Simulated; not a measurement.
# PH3: energies up the ladder, part 1 of 2

Aim: energies up the ladder, for PH3, with the cost of each level.

Program: an electronic-structure code. Level of theory: the levels named in each step. These are calculated values, not measurements.

**The experiment to reproduce.**

“Spectroscopic parameters of phosphine, PH3, in its ground vibrational state”, 2013, arxiv:1305.1138 quotes, for the gas of H3P: dipole moment 0.57395 ± 0.00003 D.

From NIST CCCBDB values in ase.data.cccbdb_ip, for the gas of H3P: ionisation energy 9.87 eV (adiabatic).

How close the calculation comes is told below.

### Step 1. The system as given

Bond lengths: P1–H2 1.387 Å, P1–H3 1.387 Å, P1–H4 1.387 Å. Angles: H2–P1–H3 92.5°, H2–P1–H4 92.2°, H3–P1–H4 92.1°.

Structure file:

```xyz
4

P     0.0046   -0.0015    0.0682
H    -0.5031    1.0766   -0.6409
H     1.0983   -0.1187   -0.7762
H    -0.7336   -0.9084   -0.6778
```

### Step 2. A rough first relaxation, PBE-D4/def2-SVP

This run stands in another session on the same molecule. It ended at:

```xyz
4

P     0.0056   -0.0035    0.0930
H    -0.5187    1.1165   -0.6476
H     1.1407   -0.1211   -0.7876
H    -0.7614   -0.9439   -0.6846
```

### Step 3. Relaxation, PBE0-D4/def2-TZVPP

This run stands in another session on the same molecule. It ended at:

```xyz
4

P     0.0043   -0.0029    0.0723
H    -0.5152    1.1089   -0.6410
H     1.1332   -0.1205   -0.7801
H    -0.7561   -0.9377   -0.6779
```

### Step 4. Frequencies, PBE0-D4/def2-TZVPP

Input file input.yaml:

```yaml
crystal:
  periodic: [false, false, false]
  atoms:
    - { symbol: P, position_ang: [0.00431473, -0.00288593, 0.07225489] }
    - { symbol: H, position_ang: [-0.51517706, 1.10894188, -0.64101316] }
    - { symbol: H, position_ang: [1.13323105, -0.12045327, -0.78010154] }
    - { symbol: H, position_ang: [-0.75614872, -0.93766268, -0.67786019] }
basis:
  gaussian: { orbitals: def2-TZVPP }
hamiltonian:
  xc: pbe0
  dispersion: d4
phonons: {}
```

Command:

```console
dft run input.yaml --threads 2 --pin off --max-ram 5120MiB --backend cpu --events-out ev --progress --plain --runs-dir out
```

The log of the run, shortened:

```text
Warning: RAYON_NUM_THREADS=2 ignored (pool sized by the plan → 2); use --threads N
[...]
Functional definition: PBE0
[...]
477 factors; their error is unknown
[...]
mean field -9333.96396995 eV, -343.0168491077 hartree, gradient 3.8e-6 eV, S^2 0.000000; 0 other end points of the search recorded, 0 dependent functions left out
[...]
reference -9333.96399246 eV, -343.0168499349 hartree; 9, 9 occupied and 75, 75 virtual orbitals, 477 factors
[...]
477 factors; their error is unknown
[...]
mean field -9333.96389361 eV, -343.0168463021 hartree, gradient 1.3e-6 eV, S^2 0.000000; 0 other end points of the search recorded, 0 dependent functions left out
[...]
reference -9333.96391612 eV, -343.0168471293 hartree; 9, 9 occupied and 75, 75 virtual orbitals, 477 factors
[...]
477 factors; their error is unknown
mean field -9333.96389371 eV, -343.0168463060 hartree, gradient 1.3e-6 eV, S^2 0.000000; 0 other end points of the search recorded, 0 dependent functions left out
[...]
reference -9333.96391622 eV, -343.0168471331 hartree; 9, 9 occupied and 75, 75 virtual orbitals, 477 factors
[...]
477 factors; their error is unknown
[...]
mean field -9333.96389202 eV, -343.0168462436 hartree, gradient 1.3e-6 eV, S^2 0.000000; 0 other end points of the search recorded, 0 dependent functions left out
[...]
reference -9333.96391453 eV, -343.0168470710 hartree; 9, 9 occupied and 75, 75 virtual orbitals, 477 factors
[...]
477 factors; their error is unknown
[...]
reference -9333.96398458 eV, -343.0168496452 hartree; 9, 9 occupied and 75, 75 virtual orbitals, 477 factors
[...]
477 factors; their error is unknown
mean field -9333.96396201 eV, -343.0168488158 hartree, gradient 1.3e-6 eV, S^2 0.000000; 0 other end points of the search recorded, 0 dependent functions left out
[...]
reference -9333.96398452 eV, -343.0168496430 hartree; 9, 9 occupied and 75, 75 virtual orbitals, 477 factors
[...]
477 factors; their error is unknown
mean field -9333.96394511 eV, -343.0168481946 hartree, gradient 1.3e-6 eV, S^2 0.000000; 0 other end points of the search recorded, 0 dependent functions left out
[...]
reference -9333.96396761 eV, -343.0168490217 hartree; 9, 9 occupied and 75, 75 virtual orbitals, 477 factors
[...]
477 factors; their error is unknown
mean field -9333.96394222 eV, -343.0168480885 hartree, gradient 1.3e-6 eV, S^2 0.000000; 0 other end points of the search recorded, 0 dependent functions left out
[...]
reference -9333.96396473 eV, -343.0168489158 hartree; 9, 9 occupied and 75, 75 virtual orbitals, 477 factors
Total energy: -9333.98785405 eV, -343.0177268321 hartree
Atom 0 at     0.004315    -0.002886     0.072255 Å, force    -0.000009     0.000010    -0.000083 eV/Å
Atom 1 at    -0.515177     1.108942    -0.641013 Å, force     0.000003    -0.000004     0.000032 eV/Å
Atom 2 at     1.133231    -0.120453    -0.780102 Å, force    -0.000000    -0.000005     0.000026 eV/Å
Atom 3 at    -0.756149    -0.937663    -0.677860 Å, force     0.000006    -0.000002     0.000026 eV/Å
Dipole moment:    -0.009274     0.003652    -0.142197 e Å
Vibrations: 1003.10 1132.79 1132.79 2411.75 2422.60 2422.62 cm⁻¹, zero-point energy 0.652507 eV
```

It took 24 s on 2 threads of Intel Xeon at 2.50GHz (Skylake/Cascade Lake), shared host; peak memory 0.12 GiB.

Harmonic frequencies (cm⁻¹; negative: imaginary): 1003, 1133, 1133, 2412, 2423, 2423.

### Step 5. Single point, PBE-D4/def2-TZVPP

Changes to input.yaml since step 4:

```diff
@@ -10,4 +10,3 @@
 hamiltonian:
-  xc: pbe0
+  xc: pbe
   dispersion: d4
-phonons: {}
```

Command:

```console
dft run input.yaml --threads 2 --pin off --max-ram 5120MiB --backend cpu --events-out ev --progress --plain --runs-dir out
```

The log of the run:

```text
Warning: RAYON_NUM_THREADS=2 ignored (pool sized by the plan → 2); use --threads N
Engine: dft, x86_64-unknown-linux-gnu
Functional definition: PBE
  parameter kappa = 0.804
  parameter beta = 0.06672455060314922
  exchange = pbe_x(kappa = kappa, mu = beta*pi^2/3)
  correlation = pbe_c(beta = beta)
464 factors; their error is unknown
mean field evaluation 1: about -9332.1353 eV, gradient 1.6e1 eV
mean field evaluation 2: about -9332.4456 eV, gradient 1.5e1 eV
mean field evaluation 4: about -9333.0758 eV, gradient 5.8e-1 eV
mean field evaluation 8: about -9333.0626 eV, gradient 6.4e-3 eV
mean field -9333.06264342 eV, -342.9837259687 hartree, gradient 3.9e-5 eV, S^2 0.000000; 0 other end points of the search recorded, 0 dependent functions left out
reference -9333.06267345 eV, -342.9837270722 hartree; 9, 9 occupied and 75, 75 virtual orbitals, 464 factors
Total energy: -9333.09208857 eV, -342.9848080579 hartree
```

Run time: 1.2 s. Hardware: 2 threads of Intel Xeon at 2.50GHz (Skylake/Cascade Lake), shared host; peak memory 0.094 GiB.

### Step 6. Single point, r2SCAN-D4/def2-TZVPP

Changes to input.yaml since step 5:

```diff
@@ -10,3 +10,3 @@
 hamiltonian:
-  xc: pbe
+  xc: r2scan
   dispersion: d4
```

Command:

```console
dft run input.yaml --threads 2 --pin off --max-ram 5120MiB --backend cpu --events-out ev --progress --plain --runs-dir out
```

The log of the run:

```text
Warning: RAYON_NUM_THREADS=2 ignored (pool sized by the plan → 2); use --threads N
[... 1 set-up line as earlier in the session ...]
Functional definition: r2SCAN
  parameter k0 = 0.174
  parameter k1 = 0.065
  parameter a1 = 4.9479
  exchange = r2scan_x(k0 = k0, k1 = k1, a1 = a1)
  correlation = r2scan_c
464 factors; their error is unknown
mean field evaluation 1: about -9336.1456 eV, gradient 1.4e1 eV
mean field evaluation 2: about -9336.4645 eV, gradient 1.2e1 eV
mean field evaluation 4: about -9336.8036 eV, gradient 4.1e-1 eV
mean field evaluation 8: about -9336.7883 eV, gradient 5.0e-3 eV
mean field -9336.78835008 eV, -343.1206431630 hartree, gradient 4.9e-5 eV, S^2 0.000000; 0 other end points of the search recorded, 0 dependent functions left out
reference -9336.78835825 eV, -343.1206434633 hartree; 9, 9 occupied and 75, 75 virtual orbitals, 464 factors
Total energy: -9336.79493097 eV, -343.1208850064 hartree
```

Wall time 2.3 s (2 threads of Intel Xeon at 2.50GHz (Skylake/Cascade Lake), shared host); peak memory 0.1 GiB.

### Step 7. Single point, B3LYP-D4/def2-TZVPP

Changes to input.yaml since step 6:

```diff
@@ -10,3 +10,3 @@
 hamiltonian:
-  xc: r2scan
+  xc: { name: B3LYP }
   dispersion: d4
```

Command:

```console
dft run input.yaml --threads 2 --pin off --max-ram 5120MiB --backend cpu --events-out ev --progress --plain --runs-dir out
```

The log of the run:

```text
Warning: RAYON_NUM_THREADS=2 ignored (pool sized by the plan → 2); use --threads N
[... 1 set-up line as earlier in the session ...]
Functional definition: B3LYP
  parameter a0 = 0.2
  parameter ax = 0.72
  parameter ac = 0.81
  exchange = (1 - a0 - ax)*slater_x + ax*b88_x + a0*exact_x
  correlation = (1 - ac)*vwn_rpa_c + ac*lyp_c
474 factors; their error is unknown
mean field evaluation 1: about -9337.7890 eV, gradient 1.3e1 eV
mean field evaluation 2: about -9338.0750 eV, gradient 1.0e1 eV
mean field evaluation 4: about -9338.3369 eV, gradient 3.4e-1 eV
mean field evaluation 8: about -9338.3339 eV, gradient 3.2e-3 eV
mean field -9338.33386066 eV, -343.1774396292 hartree, gradient 8.1e-6 eV, S^2 0.000000; 0 other end points of the search recorded, 0 dependent functions left out
reference -9338.33405739 eV, -343.1774468588 hartree; 9, 9 occupied and 75, 75 virtual orbitals, 474 factors
Total energy: -9338.38182897 eV, -343.1792024321 hartree
```

It took 1.7 s on 2 threads of Intel Xeon at 2.50GHz (Skylake/Cascade Lake), shared host; peak memory 0.11 GiB.

### Step 8. Single point, wB97M-V/def2-TZVPP

Changes to input.yaml since step 7:

```diff
@@ -10,3 +10,2 @@
 hamiltonian:
-  xc: { name: B3LYP }
-  dispersion: d4
+  xc: { name: wB97M-V }
```

Command:

```console
dft run input.yaml --threads 2 --pin off --max-ram 5120MiB --backend cpu --events-out ev --progress --plain --runs-dir out
```

The log of the run, shortened:

```text
Warning: RAYON_NUM_THREADS=2 ignored (pool sized by the plan → 2); use --threads N
[...]
Functional definition: wB97M-V
[...]
  gx(w, u) = 1 - cx + cx01*u + cx10*w
  gss(w, u) = css00 + css04*u^4 + css10*w + css20*w^2 + css43*w^4*u^3
  gos(w, u) = cos00 + cos10*w + (cos20 + cos21*u)*w^2 + (cos60 + cos61*u)*w^6
[...]
      + integral(e_c_pw_mod_opposite_spin*gos(b97_w_opposite, b97_u_opposite)) + vv10(b, c)
464 factors; their error is unknown
108 factors; integrals over basis functions are off by at most 1.5e-5 eV
[...]
mean field -9336.65484606 eV, -343.1157369807 hartree, gradient 8.5e-6 eV, S^2 0.000000; 0 other end points of the search recorded, 0 dependent functions left out
reference -9336.65487912 eV, -343.1157381957 hartree; 9, 9 occupied and 75, 75 virtual orbitals, 464 factors
Total energy: -9336.65487912 eV, -343.1157381957 hartree
```

It took 4.2 s on 2 threads of Intel Xeon at 2.50GHz (Skylake/Cascade Lake), shared host; peak memory 0.13 GiB.

### Step 9. Single point, B2PLYP/def2-TZVPP

Changes to input.yaml since step 8:

```diff
@@ -10,2 +10,2 @@
 hamiltonian:
-  xc: { name: wB97M-V }
+  xc: { name: B2PLYP }
```

Command:

```console
dft run input.yaml --threads 2 --pin off --max-ram 5120MiB --backend cpu --events-out ev --progress --plain --runs-dir out
```

The log of the run, shortened:

```text
Warning: RAYON_NUM_THREADS=2 ignored (pool sized by the plan → 2); use --threads N
[...]
Functional definition: B2PLYP
[...]
466 factors; integrals over basis functions are off by at most 6.4e-4 eV
[...]
mean field -9332.56331693 eV, -342.9653760586 hartree, gradient 2.8e-6 eV, S^2 0.000000; 0 other end points of the search recorded, 0 dependent functions left out
5 core orbitals not correlated: weight in the atoms' cores, before any rotation towards them, 1.000 or more for the frozen orbitals, at most 0.000 for the correlated occupied ones
reference -9332.56344171 eV, -342.9653806443 hartree; 4, 4 occupied and 75, 75 virtual orbitals, 466 factors
second order -5.71858896 eV of doubles, -0.00000000 eV of singles
Total energy: -9334.10746073 eV, -343.0221222967 hartree
```

Run time: 2.5 s. Hardware: 2 threads of Intel Xeon at 2.50GHz (Skylake/Cascade Lake), shared host; peak memory 0.1 GiB.

### Step 10. Single point, LDA/def2-TZVPP

Changes to input.yaml since step 9:

```diff
@@ -10,2 +10,2 @@
 hamiltonian:
-  xc: { name: B2PLYP }
+  xc: lda
```

Command:

```console
dft run input.yaml --threads 2 --pin off --max-ram 5120MiB --backend cpu --events-out ev --progress --plain --runs-dir out
```

The log of the run:

```text
Warning: RAYON_NUM_THREADS=2 ignored (pool sized by the plan → 2); use --threads N
[... 1 set-up line as earlier in the session ...]
Functional definition: SPW92
  exchange = slater_x
  correlation = pw_c
464 factors; their error is unknown
mean field evaluation 1: about -9301.1205 eV, gradient 1.8e1 eV
mean field evaluation 2: about -9301.3637 eV, gradient 1.8e1 eV
mean field evaluation 4: about -9302.2093 eV, gradient 7.8e-1 eV
mean field evaluation 8: about -9302.1969 eV, gradient 4.8e-3 eV
mean field -9302.19687409 eV, -341.8494298672 hartree, gradient 1.0e-5 eV, S^2 0.000000; 0 other end points of the search recorded, 0 dependent functions left out
reference -9302.19690212 eV, -341.8494308973 hartree; 9, 9 occupied and 75, 75 virtual orbitals, 464 factors
Total energy: -9302.19690212 eV, -341.8494308973 hartree
```

Run time: 1 s. Hardware: 2 threads of Intel Xeon at 2.50GHz (Skylake/Cascade Lake), shared host; peak memory 0.089 GiB.

### Step 11. Single point, PBE0-D4/def2-SVP

Changes to input.yaml since step 10:

```diff
@@ -8,4 +8,5 @@
 basis:
-  gaussian: { orbitals: def2-TZVPP }
+  gaussian: { orbitals: def2-SVP }
 hamiltonian:
-  xc: lda
+  xc: pbe0
+  dispersion: d4
```

Command:

```console
dft run input.yaml --threads 2 --pin off --max-ram 5120MiB --backend cpu --events-out ev --progress --plain --runs-dir out
```

The log of the run:

```text
Warning: RAYON_NUM_THREADS=2 ignored (pool sized by the plan → 2); use --threads N
[... 2 set-up lines as earlier in the session ...]
  parameter a = 0.25
[... 2 set-up lines as earlier in the session ...]
  exchange = (1 - a)*pbe_x(kappa = kappa, mu = beta*pi^2/3) + a*exact_x
[... 1 set-up line as earlier in the session ...]
317 factors; integrals over basis functions are off by at most 9.4e-4 eV
mean field evaluation 1: about -9330.4880 eV, gradient 7.1e0 eV
mean field evaluation 2: about -9330.6089 eV, gradient 4.7e0 eV
mean field evaluation 4: about -9330.6747 eV, gradient 1.4e-1 eV
mean field evaluation 8: about -9330.6747 eV, gradient 2.2e-4 eV
mean field -9330.67470172 eV, -342.8959707298 hartree, gradient 5.2e-5 eV, S^2 0.000000; 0 other end points of the search recorded, 0 dependent functions left out
reference -9330.67471643 eV, -342.8959712703 hartree; 9, 9 occupied and 24, 24 virtual orbitals, 317 factors
Total energy: -9330.69857802 eV, -342.8968481675 hartree
```

It took 0.92 s on 2 threads of Intel Xeon at 2.50GHz (Skylake/Cascade Lake), shared host; peak memory 0.081 GiB.

### Step 12. Single point, PBE-D4/def2-SVP

Changes to input.yaml since step 11:

```diff
@@ -10,3 +10,3 @@
 hamiltonian:
-  xc: pbe0
+  xc: pbe
   dispersion: d4
```

Command:

```console
dft run input.yaml --threads 2 --pin off --max-ram 5120MiB --backend cpu --events-out ev --progress --plain --runs-dir out
```

The log of the run, shortened:

```text
Warning: RAYON_NUM_THREADS=2 ignored (pool sized by the plan → 2); use --threads N
[... 6 set-up lines as earlier in the session ...]
381 factors; their error is unknown
mean field evaluation 1: about -9329.2062 eV, gradient 1.1e1 eV
mean field evaluation 2: about -9329.4800 eV, gradient 8.5e0 eV
mean field evaluation 4: about -9329.7241 eV, gradient 4.1e-1 eV
mean field evaluation 8: about -9329.7194 eV, gradient 2.9e-4 eV
mean field -9329.71939076 eV, -342.8608636995 hartree, gradient 4.1e-6 eV, S^2 0.000000; 0 other end points of the search recorded, 0 dependent functions left out
reference -9329.71941032 eV, -342.8608644184 hartree; 9, 9 occupied and 24, 24 virtual orbitals, 381 factors
Total energy: -9329.74882544 eV, -342.8619454041 hartree
```

Run time: 1 s. Hardware: 2 threads of Intel Xeon at 2.50GHz (Skylake/Cascade Lake), shared host; peak memory 0.081 GiB.

### Step 13. Single point, CCSD(T)/def2-TZVPP

Changes to input.yaml since step 12:

```diff
@@ -8,5 +8,4 @@
 basis:
-  gaussian: { orbitals: def2-SVP }
-hamiltonian:
-  xc: pbe
-  dispersion: d4
+  gaussian: { orbitals: def2-TZVPP }
+correlation:
+  method: ccsd_t
```

Command:

```console
dft run input.yaml --threads 2 --pin off --max-ram 5120MiB --backend cpu --events-out ev --progress --plain --runs-dir out
```

The log of the run, shortened:

```text
Warning: RAYON_NUM_THREADS=2 ignored (pool sized by the plan → 2); use --threads N
[...]
Functional definition: HF
[...]
466 factors; integrals over basis functions are off by at most 6.4e-4 eV
[...]
mean field -9319.45650498 eV, -342.4837096037 hartree, gradient 2.5e-6 eV, S^2 0.000000; 0 other end points of the search recorded, 0 dependent functions left out
5 core orbitals not correlated: weight in the atoms' cores, before any rotation towards them, 1.000 or more for the frozen orbitals, at most 0.000 for the correlated occupied ones
reference -9319.45650498 eV, -342.4837096037 hartree; 4, 4 occupied and 75, 75 virtual orbitals, 466 factors
second order -4.63932558 eV of doubles, -0.00000000 eV of singles
cycle   1  -5.19839058 eV  change   -5.6e-1 eV  update   5.7e-2
[...]
cycle   8  -5.41411712 eV  change    3.6e-6 eV  update   9.6e-6
perturbative correction -0.18311793 eV, -0.0067294597 hartree
Total energy: -9325.05374003 eV, -342.6894041977 hartree
```

It took 3.3 s on 2 threads of Intel Xeon at 2.50GHz (Skylake/Cascade Lake), shared host; peak memory 0.19 GiB.

### Step 14. Single point, CCSD(T)/def2-QZVPP

Changes to input.yaml since step 13:

```diff
@@ -8,3 +8,3 @@
 basis:
-  gaussian: { orbitals: def2-TZVPP }
+  gaussian: { orbitals: def2-QZVPP.json }
 correlation:
```

Command:

```console
dft run input.yaml --threads 2 --pin off --max-ram 5120MiB --backend cpu --events-out ev --progress --plain --runs-dir out
```

The log of the run, shortened:

```text
Warning: RAYON_NUM_THREADS=2 ignored (pool sized by the plan → 2); use --threads N
[...]
[... 1 set-up line as earlier in the session ...]
[...]
930 factors; integrals over basis functions are off by at most 8.0e-4 eV
[...]
mean field -9319.73389897 eV, -342.4939036447 hartree, gradient 6.1e-6 eV, S^2 0.000000; 0 other end points of the search recorded, 0 dependent functions left out
5 core orbitals not correlated: weight in the atoms' cores, before any rotation towards them, 1.000 or more for the frozen orbitals, at most 0.000 for the correlated occupied ones
reference -9319.73389897 eV, -342.4939036447 hartree; 4, 4 occupied and 151, 151 virtual orbitals, 930 factors
second order -4.97642113 eV of doubles, -0.00000000 eV of singles
cycle   1  -5.46593618 eV  change   -4.9e-1 eV  update   5.7e-2
[...]
cycle   9  -5.68271083 eV  change    4.3e-6 eV  update   3.2e-6
perturbative correction -0.20914728 eV, -0.0076860209 hartree
Total energy: -9325.62575709 eV, -342.7104254368 hartree
```

It took 16 s on 2 threads of Intel Xeon at 2.50GHz (Skylake/Cascade Lake), shared host; peak memory 0.81 GiB.

### Step 15. Extrapolation to the basis-set limit

CCSD(T)/CBS estimate, frozen core: CCSD(T) correlation extrapolated, from def2-TZVPP and def2-QZVPP: mean field -9319.7721 eV, total -9325.8822 eV. The exponents are 7.88 (mean field) and 2.97 (correlation).

### Step 16. The cation of multiplicity 2 at the same geometry, PBE0-D4/def2-TZVPP

Changes to input.yaml since step 14:

```diff
@@ -7,5 +7,10 @@
     - { symbol: H, position_ang: [-0.75614872, -0.93766268, -0.67786019] }
+magnetization:
+  spin_polarized: true
+  initial_magnetization: 1
+total_charge: 1
 basis:
-  gaussian: { orbitals: def2-QZVPP.json }
-correlation:
-  method: ccsd_t
+  gaussian: { orbitals: def2-TZVPP }
+hamiltonian:
+  xc: pbe0
+  dispersion: d4
```

Command:

```console
dft run input.yaml --threads 2 --pin off --max-ram 5120MiB --backend cpu --events-out ev --progress --plain --runs-dir out
```

The log of the run, shortened:

```text
Warning: RAYON_NUM_THREADS=2 ignored (pool sized by the plan → 2); use --threads N
[... 7 set-up lines as earlier in the session ...]
477 factors; their error is unknown
mean field evaluation 1: about -9322.3350 eV, gradient 1.5e1 eV
mean field evaluation 2: about -9323.1675 eV, gradient 9.5e0 eV
mean field evaluation 4: about -9323.4798 eV, gradient 3.4e-1 eV
mean field evaluation 8: about -9323.4781 eV, gradient 1.8e-1 eV
mean field -9323.47822198 eV, -342.6315049772 hartree, gradient 4.7e-5 eV, S^2 0.753135; 0 other end points of the search recorded, 0 dependent functions left out
reference -9323.47824347 eV, -342.6315057670 hartree; 9, 8 occupied and 75, 76 virtual orbitals, 477 factors
Total energy: -9323.49080192 eV, -342.6319672816 hartree
```

It took 2.9 s on 2 threads of Intel Xeon at 2.50GHz (Skylake/Cascade Lake), shared host; peak memory 0.12 GiB.

### Step 17. The cation of multiplicity 2 at the same geometry, PBE-D4/def2-TZVPP

Changes to input.yaml since step 16:

```diff
@@ -14,3 +14,3 @@
 hamiltonian:
-  xc: pbe0
+  xc: pbe
   dispersion: d4
```

Command:

```console
dft run input.yaml --threads 2 --pin off --max-ram 5120MiB --backend cpu --events-out ev --progress --plain --runs-dir out
```

The log of the run, shortened:

```text
Warning: RAYON_NUM_THREADS=2 ignored (pool sized by the plan → 2); use --threads N
[... 6 set-up lines as earlier in the session ...]
464 factors; their error is unknown
mean field evaluation 1: about -9320.6016 eV, gradient 1.9e1 eV
mean field evaluation 2: about -9321.3865 eV, gradient 1.6e1 eV
mean field evaluation 4: about -9322.5850 eV, gradient 1.1e0 eV
mean field evaluation 8: about -9322.5750 eV, gradient 3.2e-3 eV
mean field -9322.57497072 eV, -342.5983111059 hartree, gradient 3.2e-5 eV, S^2 0.752972; 0 other end points of the search recorded, 0 dependent functions left out
reference -9322.57499919 eV, -342.5983121521 hartree; 9, 8 occupied and 75, 76 virtual orbitals, 464 factors
Total energy: -9322.59047495 eV, -342.5988808756 hartree
```

Run time: 2.4 s. Hardware: 2 threads of Intel Xeon at 2.50GHz (Skylake/Cascade Lake), shared host; peak memory 0.12 GiB.

(Continued in part 2 of 2.)
